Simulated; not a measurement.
Results of PBEsol (PAW) for chalcopyrite AgAlS₂.

Numerical settings: plane-wave cutoff 520 eV, 8×8×8 k mesh, Fermi–Dirac smearing 0.01 eV, no spin polarisation, scalar-relativistic PAW data made under PBE.

The cell is scaled about its equilibrium volume:

Shape and atoms are relaxed at each volume.

```tsv
V (Å³/atom)	P (GPa)	direct gap at Γ (eV)	c (Å)	a (Å)
19.855	3.35	1.958	10.273	5.561
20.269	1.58	1.886	10.364	5.594
20.682	0.00	1.817	10.449	5.628
21.096	-1.41	1.752	10.532	5.661
21.509	-2.66	1.691	10.610	5.695
```

A straight line through the gaps at Γ against ln V gives a volume deformation potential dE_g(Γ)/d ln V of -3.3 eV: the gap at Γ widens under compression.

Measured, for comparison: band gap 3.6 eV (temperature not stated, not corrected to a static lattice, direct or pseudo-direct at Γ; as tabulated in Ghosh et al. (2024), arXiv:2401.16805).

Note: the bulk modulus comes from volumes at which shape and atoms were relaxed.

Spin–orbit coupling is not included.

The program is a first-principles code.
